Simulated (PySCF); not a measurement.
**singlet CH2O: levels of theory compared**

Aim: a comparison of 6 runs (SVWN5/STO-3G, r2SCAN/STO-3G, CCSDT(Q)/STO-3G, NEVPT2(12,10)/STO-3G, NEVPT2(2,2)/STO-3G, CISD/STO-3G) of singlet CH2O. 

The results are computed with PySCF 2.14.0.

9 further runs of the same task are left out: 9 set aside as unsound or not needed.

**What is known from experiment.**

Formaldehyde is a planar molecule in its electronic ground state, X̃ ¹A₁. The ground-state rotational constants from earlier work, based on microwave frequencies and combination differences, are A″ = 281970.572 ± 0.024 MHz, B″ = 38836.0455 ± 0.0013 MHz and C″ = 34002.2034 ± 0.0012 MHz, as quoted in [1]. A fit to the Doppler-limited ultraviolet 2₀¹4₀³ band of the vapour at 293 K and 50 Pa gives 281970.85 ± 0.27, 38836.53 ± 0.27 and 34002.67 ± 0.16 MHz [1]. The two sets differ by less than 0.5 MHz, though for C″ this is about three times the fit uncertainty; the earlier set is the more precise. All these constants include zero-point motion. Those of the equilibrium structure are higher, by roughly 1 % for A and less for B and C.

The near-ultraviolet absorption leads to the Ã ¹A₂ state, which is pyramidal at equilibrium. Laser absorption at 293 K places the origin of the 2₀¹4₀³ band at 30340.08 cm⁻¹ and that of the 2₀²4₀¹ band at 919120592 ± 48 MHz, where the uncertainty is that of the fit only and the absolute accuracy is about 600 MHz [1]. Both upper levels carry quanta of C=O stretching and out-of-plane bending, so neither origin is a vertical or a 0–0 excitation energy. The upper-state constants A′, B′ and C′ are 246402.8 ± 4.0, 33158.0 ± 1.9 and 30268.8 ± 2.3 MHz for the level 2¹4³, and 259111.6 ± 4.3, 32952.3 ± 3.3 and 29764.4 ± 3.9 MHz for 2²4¹ [1]. Data at the high-wavenumber end were excluded from the 2₀¹4₀³ fit because line positions there were strongly perturbed [1].

Dual-comb spectroscopy of the vapour, at a resolution of 50 GHz, identified individual rovibronic transitions at 873.8, 874.6 and 875.4 THz (each ± 0.1 THz) in the 4₀³ band, and at 884.5 ± 0.2, 885.3 ± 0.2 and 886.2 ± 0.1 THz in the 2₀¹4₀¹ band [2]. These are not band maxima.

Photoionization of the gas, made by pyrolysis of paraformaldehyde, gives an appearance energy of 10.88 ± 0.04 eV for H₂CO⁺, from a linear extrapolation at threshold [3]. The source finds it in excellent agreement with the literature ionization energy [3].

The vibrational frequencies come from molecules in cold solids. In an argon matrix at 11 K, formaldehyde from irradiated methanol ice has its C=O stretch at 1742.1 cm⁻¹ and its CH₂ scissoring mode at 1499.1 cm⁻¹ [5]. Formaldehyde ice at 15 K absorbs near 1727 cm⁻¹ and at 1499 and 1253 cm⁻¹ [4]; the last band is probably the CH₂ rock. Formaldehyde formed from OCS and hydrogen atoms on amorphous water ice at 10 K has bands at 1720 and 1500 cm⁻¹ [6]. The C=O stretch is thus 15 to 22 cm⁻¹ lower in the ices than in argon, presumably through stronger intermolecular interactions, while the scissoring mode hardly moves. For the C=O stretch, the argon value is the closest of these to the free molecule. Harmonic frequencies for both modes lie higher than the observed fundamentals, by roughly 30 cm⁻¹, because of anharmonicity.

Sources

[1] "Spectroscopy of formaldehyde in the 30140-30790cm^-1 range" (2008, arXiv:0804.0207)
[2] "Broadband near-ultraviolet dual comb spectroscopy" (2023, arXiv:2312.07038)
[3] "Experimental Characterization of the Isomer-Selective Generation of the Astrochemically Relevant Hydroxymethylene Radical Cation (HCOH•+/DCOH•+)" (2024, doi:10.1021/acs.jpclett.4c02374)
[4] "H-atom addition and abstraction reactions in mixed CO, H2CO and CH3OH ices: an extended view on complex organic molecule formation" (2016, arXiv:1606.01049)
[5] "VIZSLA -- Versatile Ice Zigzag Sublimation Setup for Laboratory Astrochemistry" (2021, arXiv:2107.00445)
[6] "Successive H-atom addition to solid OCS on compact amorphous solid water" (2021, arXiv:2109.02296)

The runs below aren't set against these values.

### Step 1. Starting point

The species is CH2O (4 atoms), meant as a singlet with charge 0. As SMILES of the parent species, `[CH2][O]`. Geometry: relaxed at GFN2-xTB. That shape belongs to the parent species and isn't relaxed for this state.

Bond lengths: C1–O2 1.274 Å, C1–H3 1.103 Å, C1–H4 1.103 Å. Angles: O2–C1–H3 116.8°, O2–C1–H4 116.8°, H3–C1–H4 107.0°.

### Step 2. A single-point energy at SVWN5/STO-3G (run 1)

The input, job.py:

```python
from pyscf import gto, dft

system = gto.Mole()
system.atom = [
    ('C', (0.053560, -0.032980, -0.216490)),
    ('O', (0.971140, 0.673500, 0.315200)),
    ('H', (-0.951980, 0.417180, -0.270270)),
    ('H', (-0.072720, -1.057700, 0.171560)),
]
system.max_memory = 1860
system.verbose = 3
system.charge = 0
system.basis = 'sto-3g'
system.build()

ks = dft.RKS(system, xc='svwn')
ks.conv_tol = 1e-10
ks.grids.level = 5
ks.kernel()
if not ks.converged:
    ks = ks.newton().run(ks.mo_coeff, ks.mo_occ)

etot = ks.e_tot
print(f'total energy: {etot:.8f} hartree')
```

On the command line:

```console
$ OMP_NUM_THREADS=1 python job.py
```

Log:

```text
converged SCF energy = -112.010986185133
total energy: -112.01098619 hartree
```

Run time: 1.4 s. Hardware: 1 thread of Arm Neoverse V1, shared host; peak memory 0.13 GiB.

### Step 3. A single-point energy at r2SCAN/STO-3G (run 2)

The input, input.py:

```python
from pyscf import gto, dft

molecule = gto.Mole()
molecule.atom = [
    ('C', (0.053560, -0.032980, -0.216490)),
    ('O', (0.971140, 0.673500, 0.315200)),
    ('H', (-0.951980, 0.417180, -0.270270)),
    ('H', (-0.072720, -1.057700, 0.171560)),
]
molecule.max_memory = 1860
molecule.verbose = 4
molecule.spin = 0
molecule.basis = 'sto-3g'
molecule.build()

mf = dft.RKS(molecule)
mf.xc = 'r2scan'
mf.conv_tol = 1e-10
mf.grids.level = 5
mf.kernel()
if not mf.converged:
    mf = mf.newton().run(mf.mo_coeff, mf.mo_occ)

e_final = mf.e_tot
print('E(%s) = %.9f' % ('R2SCAN', e_final))
```

On the command line:

```console
$ OMP_NUM_THREADS=1 python input.py
```

Log:

```text
PySCF version 2.14.0

[... 73 lines left out ...]
converged SCF energy = -112.889194303527
E(R2SCAN) = -112.889194304
```

Run time: 2.2 s. Hardware: 1 thread of Arm Neoverse V1, shared host; peak memory 0.17 GiB.

Runs 3 to 5 aren't shown in full; the table further down has their settings and results.

### Step 4. A single-point energy at CISD/STO-3G (run 6)

The input, run.py:

```python
from pyscf import gto, ci

system = gto.Mole()
system.atom = 'C 0.053560 -0.032980 -0.216490; O 0.971140 0.673500 0.315200; H -0.951980 0.417180 -0.270270; H -0.072720 -1.057700 0.171560'
system.verbose = 3
system.max_memory = 1860
system.basis = 'sto-3g'
system.charge = 0
system.build()

hf = system.RHF()
hf.conv_tol = 1e-10
hf.kernel()
if not hf.converged:
    hf = hf.newton().run(hf.mo_coeff, hf.mo_occ)

cisd = ci.CISD(hf, frozen=2)
cisd.kernel()
energy = cisd.e_tot
print('Final energy', energy)
```

On the command line:

```console
$ OMP_NUM_THREADS=1 python run.py
```

Log:

```text
converged SCF energy = -112.319434993057
E(RCISD) = -112.4690104222025  E_corr = -0.1495754291453348
Final energy -112.46901042220246
```

It took 0.74 s on 1 thread of Arm Neoverse V1, shared host; peak memory 0.12 GiB.

### Step 5. Overview of the runs

| run | level | integration grid | frozen core orbitals | energy (Eh) | dipole moment (D) of the reference | HOMO energy (eV) | LUMO energy (eV) | wall time |
| --- | --- | --- | --- | --- | --- | --- | --- | --- |
| 1 | SVWN5/STO-3G | 5 | – | -112.010986 | 1.24 | -2.41 | -0.38 | 1.4 s |
| 2 | r2SCAN/STO-3G | 5 | – | -112.889194 | 1.24 | -3.09 | -0.33 | 2.2 s |
| 3 | CCSDT(Q)/STO-3G | – | 2 | -112.480338 | 1.42 | -9.71 | 6.18 | 1.2 s |
| 4 | NEVPT2(12,10)/STO-3G | – | – | -112.480866 | 1.42 | -9.71 | 6.18 | 25 s |
| 5 | NEVPT2(2,2)/STO-3G | – | – | -112.457575 | 1.42 | -9.71 | 6.18 | 0.76 s |
| 6 | CISD/STO-3G | – | 2 | -112.469010 | 1.42 | -9.71 | 6.18 | 0.74 s |

### Step 6. What came out

```
                                          quantity          value
                               run 6: total energy  -112.46901 Eh
       run 6: dipole moment (Hartree–Fock density)         1.42 D
        run 6: HOMO energy (Hartree–Fock orbitals)       -9.71 eV
        run 6: LUMO energy (Hartree–Fock orbitals)        6.18 eV
      run 6: HOMO–LUMO gap (Hartree–Fock orbitals)       15.89 eV
run 6: correlation energy (2 core orbitals frozen)     -149.6 mEh
```

**Reading.** Totals of different functionals can't be ranked against each other. In runs 1, 2, 3, 4, 5, 6 the basis is minimal, so the values are rough. All runs together took 31 s, the longest 25 s.
